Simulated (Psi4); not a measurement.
# A workflow on NCO (nco radical)

Wanted: a structure relaxation (UM06-2X/6-31G), then vibrational wavenumbers, then a single-point energy (UCCSD(T)/cc-pVDZ) of NCO (nco radical). 

The results are computed with Psi4 1.11.

**What was measured.**

NIST CCCBDB quotes, for the gas: dipole moment 0.64 D.

The runs below are set against these values where they give the same quantity.

**1. The structure to begin with**

NCO has 3 atoms, charge 0, and is taken as a doublet. SMILES: `[N]=C=O`. Geometry: relaxed at PBE0-D4/def2-TZVP. The run starts from this shape.

Bond lengths: N1–C2 1.222 Å, C2–O3 1.171 Å. Angles: N1–C2–O3 180.0°.

**2. A geometry optimisation at UM06-2X/6-31G (density fitting) (run 1)**

job.inp

```
memory 1600 MB

molecule {
  0 2
  N      1.82963283     0.79954312     1.09452937
  C     -0.02607822    -0.01133836    -0.01568473
  O     -1.80355461    -0.78820477    -1.07903362
  units au
}

set globals {
  reference    uks
  geom_maxiter 60
}

optimize("m06-2x/6-31G")
```

Launch:

```console
$ psi4 -n 1 job.inp job.out
```

job.out:

```text
[...]
  Running in c1 symmetry.
[...]
  Nuclear repulsion =   52.268880537421687
[...]
  Multiplicity = 2
[...]
  Nalpha       = 11
  Nbeta        = 10
[...]
    Number of basis functions: 27
[...]
   @DF-UKS iter   1:  -167.78379619726581   -4.70332e-01   1.48135e-02 DIIS/ADIIS
[...]
   @DF-UKS iter  39:  -167.85934482294203   -3.18892e-11   1.91394e-09 DIIS
[...]
   @S^2 Observed:                7.749940515E-01
[...]
  @DF-UKS Final Energy:  -167.85934482294203
   => Energetics <=
    Nuclear Repulsion Energy =             51.3124794252387986
    One-Electron Energy =                -328.8074929301039901
    Two-Electron Energy =                 119.5983742988791363
    DFT Exchange-Correlation Energy =      -9.9627056169560007
    Empirical Dispersion Energy =           0.0000000000000000
    VV10 Nonlocal Energy =                  0.0000000000000000
    Total Energy =                       -167.8593448229420346
[...]
 Multipole Moments:
 ------------------------------------------------------------------------------------
     Multipole            Electronic (a.u.)      Nuclear  (a.u.)        Total (a.u.)
 ------------------------------------------------------------------------------------
 L = 1.  Multiply by 2.5417464519 to convert [e a0] to [Debye]
 Dipole X            :          0.0000061           -0.0000001            0.0000061
 Dipole Y            :         -0.0000019            0.0000000           -0.0000019
 Dipole Z            :         -0.1767051           -0.0092709           -0.1859760
 Magnitude           :                                                    0.1859760
[...]
  -Total Gradient:
     Atom            X                  Y                   Z
    ------   -----------------  -----------------  -----------------
       1       -0.000000445905     0.000000139767     0.000065796099
       2        0.000000878036    -0.000000275218    -0.000065733318
       3       -0.000000441133     0.000000138272     0.000170049325
[...]
    Final optimized geometry and variables:
    Molecular point group: c1
    Full point group: C_inf_v
    Geometry (in Bohr), charge = 0, multiplicity = 2:
    N            0.000010030778    -0.000003144157     2.417028186879
    C            0.000010030778    -0.000003144157     0.092003632500
    O           -0.000016307124     0.000005111484    -2.185061251837
    Psi4 run time: 0:00:41.28
[...]
```

Standard output:

```text
Optimizer: Optimization complete!
```

It took 43 s on 1 thread of Intel Xeon Platinum 8259CL at 2.50GHz (Skylake/Cascade Lake), shared host; peak memory 0.34 GiB.

Step by step:

```
step  energy from the first frame kept (eV)  largest force (eV/Å)
   0                                 0.0000                3.0072
   1                                -0.0514                0.7590
   2                                -0.0540                0.2966
   3                                -0.0544                0.0578
   4                                -0.0545                0.0087
```

After the run. Bond lengths: N1–C2 1.230 Å, C2–O3 1.205 Å. Angles: N1–C2–O3 180.0°.

**3. The harmonic vibrations at UM06-2X/6-31G (density fitting) (run 2)**

job.in

```
memory 1600 MB

molecule molecule1 {
  0 2
  N      0.00000000     0.00000000    -2.30903745
  C      0.00000000     0.00000000     0.01598519
  O      0.00000000     0.00000000     2.29305226
  units bohr
  symmetry c1
}

set basis 6-31G
set reference uks
set t 298.15
set rotational_symmetry_number 1

energy_value, wavefunction = frequencies('m06-2x', return_wfn=True)
print_variables()
```

Launch:

```console
$ psi4 -i job.in -o job.out -n 1
```

job.out:

```text
[...]
  Running in c1 symmetry.
[...]
  Nuclear repulsion =   51.312473349920559
[...]
  Multiplicity = 2
[...]
  Nalpha       = 11
  Nbeta        = 10
[...]
    Number of basis functions: 27
[...]
   @DF-UKS iter   1:  -167.78345421651477   -5.45952e-01   1.49041e-02 DIIS/ADIIS
[...]
   @DF-UKS iter  14:  -167.85934324063388   -8.81073e-13   5.32574e-09 DIIS
[...]
   @S^2 Observed:                7.748572863E-01
[...]
  @DF-UKS Final Energy:  -167.85934324063388
   => Energetics <=
    Nuclear Repulsion Energy =             51.3238574891311146
    One-Electron Energy =                -328.8287608348583149
    Two-Electron Energy =                 119.6084412949280988
    DFT Exchange-Correlation Energy =      -9.9628811898347873
    Empirical Dispersion Energy =           0.0000000000000000
    VV10 Nonlocal Energy =                  0.0000000000000000
    Total Energy =                       -167.8593432406338763
[...]
 Multipole Moments:
 ------------------------------------------------------------------------------------
     Multipole            Electronic (a.u.)      Nuclear  (a.u.)        Total (a.u.)
 ------------------------------------------------------------------------------------
 L = 1.  Multiply by 2.5417464519 to convert [e a0] to [Debye]
 Dipole X            :         -0.0000000            0.0000000           -0.0000000
 Dipole Y            :         -0.0000000            0.0000000           -0.0000000
 Dipole Z            :          0.1777559            0.0092688            0.1870248
 Magnitude           :                                                    0.1870248
[...]
  -Total Gradient:
     Atom            X                  Y                   Z
    ------   -----------------  -----------------  -----------------
       1       -0.000000000000    -0.000000000000    -0.000489039061
       2        0.000000000000     0.000000000000     0.001704858092
       3        0.000000000000     0.000000000000    -0.001382901711
[...]
  ==> Harmonic Vibrational Analysis <==
[...]
  Freq [cm^-1]                 452.1258            452.1258           1272.1052
[...]
  IR activ [km/mol]            32.7745             32.7745             10.5134
[...]
  Freq [cm^-1]                1827.5431
[...]
  IR activ [km/mol]            31.5182
[...]
  Total E_0, Enthalpy at 0 [K]                                                         -167.85022327 [Eh]
[...]
  Total H, Enthalpy at  298.15 [K]                                                     -167.84638083 [Eh]
[...]
  Total G, Gibbs energy at  298.15 [K]                                                 -167.87233695 [Eh]
[...]
```

The script printed:

```text
Warning: used thermodynamics relations inappropriate for low-frequency modes: ['452.1258' '452.1258']
```

Run time: 76 s. Hardware: 1 thread of Intel Xeon Platinum 8259CL at 2.50GHz (Skylake/Cascade Lake), shared host; peak memory 0.32 GiB.

**4. The energy at UCCSD(T)/cc-pVDZ (run 3)**

cno.dat

```
memory 1600 mb

molecule mol {
  0 2
  N      0.983117     0.429588     0.588133
  C     -0.005486    -0.002397    -0.003317
  O     -0.973697    -0.425484    -0.582559
}

set {
  basis cc-pVDZ
  reference uhf
  scf_type pk
  freeze_core true
}

E, wfn = energy("ccsd(t)", return_wfn=True)
print_variables()
```

Launch:

```console
$ psi4 -i cno.dat -o cno.out -n 1
```

cno.out:

```text
[...]
  Running in c1 symmetry.
[...]
  Nuclear repulsion =   51.312472339338200
[...]
  Multiplicity = 2
[...]
  Nalpha       = 11
  Nbeta        = 10
[...]
    Number of basis functions: 42
[...]
   @UHF iter   1:  -167.07221565285462   -1.01830e+00   8.46695e-03 ADIIS/DIIS
[...]
   @UHF iter  19:  -167.14076821459258   -9.37916e-13   4.02408e-09 DIIS
[...]
   @S^2 Observed:                8.782452824E-01
[...]
    Orbital Energies [Eh]
    ---------------------
    Alpha Occupied:
       1A    -20.707289     2A    -15.656004     3A    -11.413015
       4A     -1.525554     5A     -1.287764     6A     -0.802327
       7A     -0.722317     8A     -0.684827     9A     -0.640254
      10A     -0.550460    11A     -0.493932
    Alpha Virtual:
      12A      0.193918    13A      0.212102    14A      0.269475
      15A      0.479097    16A      0.635273    17A      0.637331
      18A      0.759553    19A      0.831219    20A      0.947688
      21A      0.979283    22A      0.996920    23A      1.234099
      24A      1.264339    25A      1.264554    26A      1.264671
[...]
  @UHF Final Energy:  -167.14076821459258
   => Energetics <=
    Nuclear Repulsion Energy =             51.3124723393381998
    One-Electron Energy =                -328.9474414695166615
    Two-Electron Energy =                 110.4942009155858358
    Total Energy =                       -167.1407682145925833
  UHF NO Occupations:
  HONO-2 :    9  A 1.9928976
  HONO-1 :   10  A 1.9443762
[...]
 Multipole Moments:
 ------------------------------------------------------------------------------------
     Multipole            Electronic (a.u.)      Nuclear  (a.u.)        Total (a.u.)
 ------------------------------------------------------------------------------------
 L = 1.  Multiply by 2.5417464519 to convert [e a0] to [Debye]
 Dipole X            :          0.0000041           -0.0000000            0.0000040
 Dipole Y            :         -0.0000031            0.0000000           -0.0000030
 Dipole Z            :         -0.3018314           -0.0092709           -0.3111023
 Magnitude           :                                                    0.3111023
[...]
      * MP2 total energy                      = -167.557912697127108
[...]
      * CCSD total energy                     = -167.580076525208511
[...]
      * CCSD(T) total energy                     = -167.597464463872683
[...]
```

Run time: 8.1 s. Hardware: 1 thread of Intel Xeon Platinum 8259CL at 2.50GHz (Skylake/Cascade Lake), shared host; peak memory 0.22 GiB.

**5. Outcome**

| quantity | value |
| --- | --- |
| run 1, UM06-2X/6-31G: total energy at the end | -167.85934 Eh |
| run 1, UM06-2X/6-31G: dipole moment | 0.47 D |
| run 1, UM06-2X/6-31G: HOMO energy (highest over α and β) | -10.31 eV |
| run 1, UM06-2X/6-31G: LUMO energy (lowest over α and β) | -4.85 eV |
| run 1, UM06-2X/6-31G: ⟨S²⟩ | 0.775 |
| run 2, UM06-2X/6-31G: lowest harmonic wavenumber | 452 cm⁻¹ |
| run 2, UM06-2X/6-31G: highest harmonic wavenumber | 1828 cm⁻¹ |
| run 2, UM06-2X/6-31G: zero-point energy | 23.9 kJ/mol |
| run 2, UM06-2X/6-31G: ideal-gas entropy at 298.15 K (symmetry number 1 as used) | 54.6 cal/(mol K) |
| run 3, UCCSD(T)/cc-pVDZ: total energy | -167.59746 Eh |
| run 3, UCCSD(T)/cc-pVDZ: HOMO energy (Hartree–Fock orbitals) (highest over α and β) | -12.16 eV |
| run 3, UCCSD(T)/cc-pVDZ: LUMO energy (Hartree–Fock orbitals) (lowest over α and β) | -0.19 eV |
| run 3, UCCSD(T)/cc-pVDZ: correlation energy (3 core orbitals frozen) | -456.7 mEh |
| run 3, UCCSD(T)/cc-pVDZ: (T) correction | -17.39 mEh |
| run 3, UCCSD(T)/cc-pVDZ: ⟨S²⟩ of the reference determinant | 0.878 |
| run 3, UCCSD(T)/cc-pVDZ: T1 diagnostic | 0.044 |

**Reading.** The optimisation (run 1, UM06-2X/6-31G) took 5 steps and changed the energy by -0.055 eV. All 4 modes (run 2, UM06-2X/6-31G) are real, so the shape is a minimum at this level. At UM06-2X/6-31G: The measured dipole moment is 0.64 D (NIST CCCBDB); the computed value is 0.17 D (26 %) too low. ⟨S²⟩ (run 3, UCCSD(T)/cc-pVDZ) is 0.88 where a pure doublet has 0.75: the reference is spin-contaminated. The triples (run 3, UCCSD(T)/cc-pVDZ) make up 3.8 % of the correlation energy.
